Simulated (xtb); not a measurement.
xtb input (GFN2-xTB):

```bash
xtb mol.xyz --gfn 2 --sp --chrg 1 --uhf 0
```
mol.xyz:
```
11

C     -0.01016492    -0.27994848     1.26025238
N      0.02752705     0.54107075     0.00175175
C     -0.01788448    -0.27138968    -1.26203737
H      0.84891463    -0.94534137     1.26048731
H      0.02659022     0.38821117     2.11682979
H     -0.93230591    -0.85474018     1.26624623
H      0.87379519     1.11491211     0.00110891
H      0.84116373    -0.93674781    -1.27204628
H      0.01364080     0.40256842    -2.11426959
H     -0.94005682    -0.84614662    -1.26628736
H     -0.75613474     1.19781794     0.00637869
```

Output:

```
-----------------------------------------------------------
     |                   =====================                   |
     |                           x T B                           |
     |                   =====================                   |
     |                         S. Grimme                         |
     |          Mulliken Center for Theoretical Chemistry        |
     |                    University of Bonn                     |
      -----------------------------------------------------------

   xtb is free software: you can redistribute it and/or modify it under
   the terms of the GNU Lesser General Public License as published by
   the Free Software Foundation, either version 3 of the License, or
   (at your option) any later version.

   xtb is distributed in the hope that it will be useful,
   but WITHOUT ANY WARRANTY; without even the implied warranty of
   MERCHANTABILITY or FITNESS FOR A PARTICULAR PURPOSE.  See the
   GNU Lesser General Public License for more details.

   Cite this work as:
   * C. Bannwarth, E. Caldeweyher, S. Ehlert, A. Hansen, P. Pracht,
     J. Seibert, S. Spicher, S. Grimme, WIREs Comput. Mol. Sci., 2020, 11,
     e01493. DOI: 10.1002/wcms.1493

   for GFN2-xTB:
   * C. Bannwarth, S. Ehlert and S. Grimme., J. Chem. Theory Comput., 2019,
     15, 1652-1671. DOI: 10.1021/acs.jctc.8b01176
   for GFN1-xTB:
   * S. Grimme, C. Bannwarth, P. Shushkov, J. Chem. Theory Comput., 2017,
     13, 1989-2009. DOI: 10.1021/acs.jctc.7b00118
   for GFN0-xTB:
   * P. Pracht, E. Caldeweyher, S. Ehlert, S. Grimme, ChemRxiv, 2019, preprint.
     DOI: 10.26434/chemrxiv.8326202.v1
   for GFN-FF:
   * S. Spicher and S. Grimme, Angew. Chem. Int. Ed., 2020, 59, 15665-15673.
     DOI: 10.1002/anie.202004239

   for ALPB and GBSA implicit solvation:
   * S. Ehlert, M. Stahn, S. Spicher, S. Grimme, J. Chem. Theory Comput.,
     2021, 17, 4250-4261. DOI: 10.1021/acs.jctc.1c00471

   for ddCOSMO and CPCM-X implicit solvation:
   * M. Stahn, S. Ehlert, S. Grimme, J. Phys. Chem. A,
     2023, XX, XXXX-XXXX. DOI: 10.1021/acs.jpca.3c04382

   for DFT-D4:
   * E. Caldeweyher, C. Bannwarth and S. Grimme, J. Chem. Phys., 2017,
     147, 034112. DOI: 10.1063/1.4993215
   * E. Caldeweyher, S. Ehlert, A. Hansen, H. Neugebauer, S. Spicher,
     C. Bannwarth and S. Grimme, J. Chem. Phys., 2019, 150, 154122.
     DOI: 10.1063/1.5090222
   * E. Caldeweyher, J.-M. Mewes, S. Ehlert and S. Grimme, Phys. Chem. Chem. Phys.
     2020, 22, 8499-8512. DOI: 10.1039/D0CP00502A

   for sTDA-xTB:
   * S. Grimme and C. Bannwarth, J. Chem. Phys., 2016, 145, 054103.
     DOI: 10.1063/1.4959605

   in the mass-spec context:
   * V. Asgeirsson, C. Bauer and S. Grimme, Chem. Sci., 2017, 8, 4879.
[...]
         :::::::::::::::::::::::::::::::::::::::::::::::::::::
         ::                     SUMMARY                     ::
         :::::::::::::::::::::::::::::::::::::::::::::::::::::
         :: total energy             -10.840290401442 Eh    ::
         :: gradient norm              0.029042775243 Eh/a0 ::
         :: HOMO-LUMO gap             10.646699138539 eV    ::
         ::.................................................::
         :: SCC energy               -10.993579435793 Eh    ::
         :: -> isotropic ES            0.106742764212 Eh    ::
         :: -> anisotropic ES         -0.010087280032 Eh    ::
         :: -> anisotropic XC          0.010465222059 Eh    ::
         :: -> dispersion             -0.003017342088 Eh    ::
         :: repulsion energy           0.153289034351 Eh    ::
         :: add. restraining           0.000000000000 Eh    ::
         :: total charge               1.000000000000 e     ::
         :::::::::::::::::::::::::::::::::::::::::::::::::::::

           -------------------------------------------------
          |                Property Printout                |
           -------------------------------------------------

    * Orbital Energies and Occupations

         #    Occupation            Energy/Eh            Energy/eV
      -------------------------------------------------------------
         1        2.0000           -0.8995970             -24.4793
         2        2.0000           -0.8537081             -23.2306
         3        2.0000           -0.8310590             -22.6143
         4        2.0000           -0.8068385             -21.9552
         5        2.0000           -0.7607700             -20.7016
         6        2.0000           -0.7420905             -20.1933
         7        2.0000           -0.6845428             -18.6274
         8        2.0000           -0.6824532             -18.5705
         9        2.0000           -0.6759671             -18.3940
        10        2.0000           -0.6709864             -18.2585 (HOMO)
        11                         -0.2797275              -7.6118 (LUMO)
        12                         -0.1811003              -4.9280
        13                         -0.1485946              -4.0435
        14                         -0.1052440              -2.8638
        15                         -0.0521792              -1.4199
Note: The following floating-point exceptions are signalling: IEEE_UNDERFLOW_FLAG IEEE_DENORMAL
normal termination of xtb
        16                         -0.0204373              -0.5561
        17                          0.0258491               0.7034
        18                          0.0299839               0.8159
        19                          0.0368404               1.0025
        20                          0.0426133               1.1596
      -------------------------------------------------------------
                  HL-Gap            0.3912590 Eh           10.6467 eV
             Fermi-level           -0.4753569 Eh          -12.9351 eV

     #   Z          covCN         q      C6AA      α(0)
     1   6 C        3.681    -0.099    22.627     6.812
     2   7 N        3.526    -0.023    21.683     6.916
     3   6 C        3.681    -0.099    22.627     6.812
     4   1 H        0.925     0.121     1.602     1.979
     5   1 H        0.925     0.117     1.638     2.001
     6   1 H        0.925     0.121     1.602     1.979
     7   1 H        0.859     0.251     0.879     1.469
     8   1 H        0.925     0.121     1.602     1.979
     9   1 H        0.925     0.117     1.638     2.001
    10   1 H        0.925     0.121     1.602     1.979
    11   1 H        0.859     0.251     0.879     1.469

 Mol. C6AA /au·bohr⁶  :        558.443205
 Mol. C8AA /au·bohr⁸  :      11216.833083
 Mol. α(0) /au        :         35.399226

Wiberg/Mayer (AO) data.
largest (>0.10) Wiberg bond orders for each atom

 ---------------------------------------------------------------------------
     #   Z sym  total        # sym  WBO       # sym  WBO       # sym  WBO
 ---------------------------------------------------------------------------
     1   6 C    3.893 --     6 H    0.975     4 H    0.975     5 H    0.974
                             2 N    0.951
     2   7 N    3.734 --     1 C    0.951     3 C    0.951     7 H    0.916
                            11 H    0.916
     3   6 C    3.893 --     8 H    0.975    10 H    0.975     9 H    0.974
                             2 N    0.951
     4   1 H    0.985 --     1 C    0.975
     5   1 H    0.986 --     1 C    0.974
     6   1 H    0.985 --     1 C    0.975
     7   1 H    0.937 --     2 N    0.916
     8   1 H    0.985 --     3 C    0.975
     9   1 H    0.986 --     3 C    0.974
    10   1 H    0.985 --     3 C    0.975
    11   1 H    0.937 --     2 N    0.916
 ---------------------------------------------------------------------------

Topologies differ in total number of bonds
Writing topology from bond orders to xtbtopo.mol

molecular dipole:
                 x           y           z       tot (Debye)
 q only:        0.027       0.531       0.002
   full:        0.040       0.778       0.003       1.979
molecular quadrupole (traceless):
                xx          xy          yy          xz          yz          zz
 q only:       -2.043       0.097      -0.134       0.013      -0.008       2.176
  q+dip:       -0.539       0.052       0.483       0.002       0.001       0.056
   full:       -1.174       0.082       0.428       0.006      -0.001       0.746

           -------------------------------------------------
          | TOTAL ENERGY              -10.840290401442 Eh   |
          | GRADIENT NORM               0.029042775243 Eh/α |
          | HOMO-LUMO GAP              10.646699138539 eV   |
           -------------------------------------------------

------------------------------------------------------------------------
------------------------------------------------------------------------
 total:
 SCF:
```
